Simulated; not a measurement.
# SiH₃ (doublet): correlated methods under varied settings at distance H1–H2 along a hydrogen transfer = 0.693 Å

What do other methods and options give for SiH₃ (doublet) at this geometry, and how long do they take?

Method: the settings change from run to run; program: unnamed code, Gaussian basis.

8 further runs of the same task are left out: 1 for a mislabelled method, 6 that didn't finish, 1 set aside as unsound or not needed.

## (1) What is computed

The geometry derives from fragments relaxed apart (PBE0/def2-TZVP) and kept rigid, so it is no stationary point. A hydrogen atom is moved between rigid fragments.

4 atoms, charge 0, spin multiplicity 2.

Atoms are counted from 1 here; the program's logs count them from 0.

Bond lengths: H1–H2 0.693 Å, Si3–H4 1.532 Å.

## (2) NEVPT2(3,6)/6-31G

in.yaml reads:

```yaml
crystal:
  periodic: [false, false, false]
  atoms:
    - {symbol: H, position_ang: [-2.646376, 0.047936, 0.000000]}
    - {symbol: H, position_ang: [-1.953376, 0.047936, 0.000000]}
    - {symbol: Si, position_ang: [0.145624, 0.047936, 0.000000]}
    - {symbol: H, position_ang: [0.542058, -1.431577, 0.000000]}
basis:
  gaussian: {orbitals: 6-31G}
magnetization: {spin_polarized: false, initial_magnetization: 1}
correlation: {method: sc_nevpt2, electrons: outside_noble_gas, active_space: {window: {electrons: 3, orbitals: 6}}}
```

Started as:

```
dft run in.yaml --threads 1 --pin off --events-out ev --progress --plain --max-ram 2393MiB
```

Standard output:

```text
Functional definition: HF
  name "HF"
  cite "Fock, Z. Phys. 61, 126 (1930) doi:10.1007/BF01340294"
  parent pbe
  exchange = exact_x
  correlation = 0
236 factors; integrals over basis functions are off by at most 1.0e-3 eV
mean field evaluation 1: about -7904.6972 eV, gradient 7.4e0 eV
mean field evaluation 2: about -7904.6958 eV, gradient 7.4e0 eV
mean field evaluation 4: about -7905.0727 eV, gradient 2.8e-1 eV
mean field evaluation 8: about -7905.0737 eV, gradient 1.1e-6 eV
mean field evaluation 16: about -7904.6240 eV, gradient 4.9e-6 eV
mean field evaluation 32: about -7904.6250 eV, gradient 2.9e-4 eV
mean field -7905.07367117 eV, -290.5060991642 hartree, gradient 9.0e-7 eV, S^2 0.750000; 6 other end points of the search recorded, 0 dependent functions left out
reference -7905.07367117 eV, -290.5060991642 hartree; 9, 8 occupied and 10, 11 virtual orbitals, 236 factors
state -7905.64852259 eV, -290.5272245643 hartree
state -7905.64852259 eV, -290.5272245643 hartree; corrected -7906.58055275 eV, -290.5614760408 hartree
state -7905.64053084 eV, -290.5269308728 hartree
state -7905.64053084 eV, -290.5269308728 hartree; corrected -7906.60659643 eV, -290.5624331283 hartree
state -7905.64053084 eV, -290.5269308728 hartree; corrected -7906.60659643 eV, -290.5624331283 hartree
WARN: the results are in doubt because another end's mean lies 0.008 eV lower, and its corrected mean 0.026 eV higher
Total energy: -7906.60659643 eV, -290.5624331283 hartree
In doubt: another end's mean lies 0.008 eV lower, and its corrected mean 0.026 eV higher
```

Wall time 1.1 s (1 thread of Arm Neoverse V1, shared host).

From the report: 46 determinants; active occupations 1.95, 1.00, 0.04, 0.01, 0.01, 0.00. The program marks this result as in doubt; its last lines say why.

## (3) HF/cc-pVDZ

Edit in.yaml of step 2 so:

```diff
@@ -8,4 +8,6 @@
 basis:
-  gaussian: {orbitals: 6-31G}
+  gaussian: {orbitals: cc-pVDZ}
 magnetization: {spin_polarized: false, initial_magnetization: 1}
-correlation: {method: sc_nevpt2, electrons: outside_noble_gas, active_space: {window: {electrons: 3, orbitals: 6}}}
+hamiltonian: {xc: hf}
+scf: {lower_state_search: off}
+output: {orbitals: {seedname: orbitals}}
```

The command is unchanged.

Standard output:

```text
Functional definition: HF
  name "HF"
  cite "Fock, Z. Phys. 61, 126 (1930) doi:10.1007/BF01340294"
  parent pbe
  exchange = exact_x
  correlation = 0
these checks for a lower state are left out or cut short: stability, starts, cluster_reference, orbital_swaps, neighbouring_geometries, increment
313 factors; integrals over basis functions are off by at most 1.2e-3 eV
mean field evaluation 1: about -7905.5329 eV, gradient 8.3e0 eV
mean field evaluation 2: about -7905.5336 eV, gradient 8.3e0 eV
mean field evaluation 4: about -7905.9993 eV, gradient 3.5e-1 eV
mean field evaluation 8: about -7906.0003 eV, gradient 2.9e-4 eV
mean field -7906.00029228 eV, -290.5401518617 hartree, gradient 1.3e-6 eV, S^2 0.750000; 0 other end points of the search recorded, 0 dependent functions left out
reference -7906.00029228 eV, -290.5401518617 hartree; 9, 8 occupied and 24, 25 virtual orbitals, 313 factors
Total energy: -7906.00029228 eV, -290.5401518617 hartree
Checks for a lower state left out: stability, starts, cluster_reference, orbital_swaps, neighbouring_geometries, increment
```

Wall time 0.12 s (1 thread of Arm Neoverse V1, shared host).

## (4) CCSDT(Q) on ROHF/6-31G

Edit in.yaml of step 3 so:

```diff
@@ -8,6 +8,5 @@
 basis:
-  gaussian: {orbitals: cc-pVDZ}
+  gaussian: {orbitals: 6-31G}
 magnetization: {spin_polarized: false, initial_magnetization: 1}
-hamiltonian: {xc: hf}
-scf: {lower_state_search: off}
-output: {orbitals: {seedname: orbitals}}
+correlation: {method: ccsdt_q, electrons: outside_noble_gas, diis_vectors: 12}
+accuracy: high
```

Launched as before.

Standard output, shortened:

```text
Functional definition: HF
  name "HF"
  cite "Fock, Z. Phys. 61, 126 (1930) doi:10.1007/BF01340294"
  parent pbe
[...]
397 factors; integrals over basis functions are off by at most 5.0e-9 eV
[...]
mean field -7905.07367779 eV, -290.5060994075 hartree, gradient 8.9e-9 eV, S^2 0.750000; 7 other end points of the search recorded, 0 dependent functions left out
[...]
determinant -7905.07367779 eV, -290.5060994075 hartree, with singles and doubles -7907.01778569 eV, -290.5775440550 hartree
determinant -7904.62399064 eV, -290.4895737094 hartree, with singles and doubles -7906.59553895 eV, -290.5620267734 hartree
determinant -7901.72205100 eV, -290.3829293948 hartree, with singles and doubles -7903.75133587 eV, -290.4575042383 hartree
determinant -7905.07367779 eV, -290.5060994075 hartree, with singles and doubles -7907.01774013 eV, -290.5775423805 hartree
determinant -7904.62399064 eV, -290.4895737094 hartree, with singles and doubles -7906.59566096 eV, -290.5620312573 hartree
5 core orbitals not correlated: weight in the atoms' cores, before any rotation towards them, 1.000 or more for the frozen orbitals, at most 0.000 for the correlated occupied ones
reference -7905.07367779 eV, -290.5060994075 hartree; 4, 3 occupied and 10, 11 virtual orbitals, 397 factors
second order -1.33339235 eV of doubles, -0.01912317 eV of singles
cycle   1  -1.73678029 eV  change   -3.8e-1 eV  update   5.7e-2
[...]
cycle  26  -1.96265491 eV  change  -5.9e-10 eV  update  8.2e-10
perturbative correction -0.00081709 eV, -0.0000300274 hartree
Total energy: -7907.03714979 eV, -290.5782556725 hartree
```

Run time: 2.3 s. Hardware: 1 thread of Arm Neoverse V1, shared host.

From the report: correlation -1.9635 eV; T1 0.013; largest double amplitude 0.08.

## (5) CCSD on ROHF/def2-SVPD

Edit in.yaml of step 4 so:

```diff
@@ -8,5 +8,5 @@
 basis:
-  gaussian: {orbitals: 6-31G}
+  gaussian: {orbitals: def2-SVPD}
 magnetization: {spin_polarized: false, initial_magnetization: 1}
-correlation: {method: ccsdt_q, electrons: outside_noble_gas, diis_vectors: 12}
-accuracy: high
+correlation: {method: ccsd, electrons: outside_noble_gas}
+scf: {omitted_lower_state_checks: [cluster_reference]}
```

Launched as before.

Standard output, shortened:

```text
Functional definition: HF
  name "HF"
  cite "Fock, Z. Phys. 61, 126 (1930) doi:10.1007/BF01340294"
  parent pbe
[...]
469 factors; integrals over basis functions are off by at most 8.9e-4 eV
[...]
mean field -7903.45360592 eV, -290.4465628644 hartree, gradient 2.2e-6 eV, S^2 0.750000; 6 other end points of the search recorded, 0 dependent functions left out
5 core orbitals not correlated: weight in the atoms' cores, before any rotation towards them, 1.000 or more for the frozen orbitals, at most 0.000 for the correlated occupied ones
reference -7903.45360592 eV, -290.4465628644 hartree; 4, 3 occupied and 39, 40 virtual orbitals, 469 factors
second order -2.76981322 eV of doubles, -0.06822456 eV of singles
cycle   1  -3.44387780 eV  change   -6.0e-1 eV  update   6.5e-2
[...]
cycle  13  -3.69698118 eV  change    5.4e-6 eV  update   4.6e-6
Total energy: -7907.15058710 eV, -290.5824244167 hartree
Checks for a lower state left out: cluster_reference
```

Wall time 0.93 s (1 thread of Arm Neoverse V1, shared host).

From the report: correlation -3.6970 eV; T1 0.020; largest double amplitude 0.07.

## (6) CCSD on ROHF/def2-SVPD

Edit in.yaml of step 5 so:

```diff
@@ -10,3 +10,2 @@
 magnetization: {spin_polarized: false, initial_magnetization: 1}
-correlation: {method: ccsd, electrons: outside_noble_gas}
-scf: {omitted_lower_state_checks: [cluster_reference]}
+correlation: {method: ccsd, electrons: all}
```

Launched as before.

Standard output, shortened:

```text
Functional definition: HF
  name "HF"
  cite "Fock, Z. Phys. 61, 126 (1930) doi:10.1007/BF01340294"
  parent pbe
[...]
469 factors; integrals over basis functions are off by at most 8.9e-4 eV
[...]
mean field -7903.45360592 eV, -290.4465628644 hartree, gradient 2.2e-6 eV, S^2 0.750000; 6 other end points of the search recorded, 0 dependent functions left out
[...]
determinant -7903.45360592 eV, -290.4465628644 hartree, with singles and doubles -7907.41859800 eV, -290.5922736358 hartree
determinant -7903.04157279 eV, -290.4314209261 hartree, with singles and doubles -7907.05517262 eV, -290.5789179994 hartree
determinant -7903.45360592 eV, -290.4465628644 hartree, with singles and doubles -7907.38164553 eV, -290.5909156574 hartree
determinant -7903.04157279 eV, -290.4314209261 hartree, with singles and doubles -7907.02222186 eV, -290.5777070810 hartree
reference -7903.45360592 eV, -290.4465628644 hartree; 9, 8 occupied and 39, 40 virtual orbitals, 469 factors
second order -3.01548828 eV of doubles, -0.06841870 eV of singles
cycle   1  -3.92803994 eV  change   -3.3e-7 eV  update   3.3e-6
Total energy: -7907.38164586 eV, -290.5909156695 hartree
```

Wall time 4.6 s (1 thread of Arm Neoverse V1, shared host).

From the report: correlation -3.9280 eV; T1 0.013; largest double amplitude 0.07.

## (7) CCSDT(Q)/B/def2-SVP

Edit in.yaml of step 6 so:

```diff
@@ -8,4 +8,6 @@
 basis:
-  gaussian: {orbitals: def2-SVPD}
-magnetization: {spin_polarized: false, initial_magnetization: 1}
-correlation: {method: ccsd, electrons: all}
+  gaussian: {orbitals: def2-SVP, point_charges: [{charge: 1.00, position_ang: [3.640, 0.044, -0.571]}]}
+magnetization: {spin_polarized: true, initial_magnetization: 1}
+hamiltonian: {xc: {name: PBE}}
+correlation: {method: ccsdt_q_b, electrons: outside_noble_gas}
+accuracy: high
```

Launched as before.

Standard output, shortened:

```text
Functional definition: PBE
  name "PBE"
  cite "Perdew, Burke & Ernzerhof, Phys. Rev. Lett. 77, 3865 (1996) doi:10.1103/PhysRevLett.77.3865"
  parent pbe
[...]
556 factors; integrals over basis functions are off by at most 3.8e-9 eV
[...]
mean field -7915.68180555 eV, -290.8959409123 hartree, gradient 5.3e-8 eV, S^2 0.754562; 6 other end points of the search recorded, 0 dependent functions left out
5 core orbitals not correlated: weight in the atoms' cores, before any rotation towards them, 1.000 or more for the frozen orbitals, at most 0.000 for the correlated occupied ones
reference -7903.25995070 eV, -290.4394461662 hartree; 4, 3 occupied and 24, 25 virtual orbitals, 556 factors
second order -2.68656750 eV of doubles, -0.16868484 eV of singles
cycle   1  -3.38043486 eV  change   -5.3e-1 eV  update   6.3e-2
[...]
cycle  40  -3.69754157 eV  change   1.2e-10 eV  update  6.3e-10
perturbative correction -0.00182255 eV, -0.0000669775 hartree
Total energy: -7906.95931483 eV, -290.5753952903 hartree
```

Wall time 12 s (1 thread of Arm Neoverse V1, shared host).

From the report: ⟨S²⟩ of the determinant 0.755 (pure doublet: 0.75); correlation -3.6994 eV; T1 0.028; largest double amplitude 0.09. The orbitals are Kohn-Sham ones, so correlation energy and T1 don't compare with those on Hartree-Fock orbitals.

## (8) All runs side by side

Where basis and cores are those of an earlier FCI/6-31G run (-7907.0376 eV), and the state is the same kind, the miss against it is given. † marks a result that the program doubts.

| level | correlated | functions | energy (eV) | from FCI (meV) | time |
| --- | --- | --- | --- | --- | --- |
| NEVPT2(3,6)/6-31G † | outside noble gas | 19 | -7906.6066 | 431.0 | 1.1 s |
| HF/cc-pVDZ |  | 33 | -7906.0003 |  | 0.12 s |
| CCSDT(Q) on ROHF/6-31G | outside noble gas | 19 | -7907.0371 | 0.4 | 2.3 s |
| CCSD on ROHF/def2-SVPD | outside noble gas | 48 | -7907.1506 |  | 0.93 s |
| CCSD on ROHF/def2-SVPD | all | 48 | -7907.3816 |  | 4.6 s |
| CCSDT(Q)/B/def2-SVP (beside a point charge, on PBE orbitals) | outside noble gas | 33 | -7906.9593 |  | 12 s |

## (9) What came out

```
quantity                                                               value
    runs                                                                   6
quickest                                                  HF/cc-pVDZ, 0.12 s
 slowest  CCSDT(Q)/B/def2-SVP (beside a point charge, on PBE orbitals), 12 s
```

**Reading.** Total energies in different bases, with other cores or another treatment of relativity can't be set against each other. CCSDT(Q)/B/def2-SVP (beside a point charge, on PBE orbitals) took 100 times as long as HF/cc-pVDZ; the jobs differ in more than the method. Among the correlated runs with a miss given, it spans +0 to +431 meV.
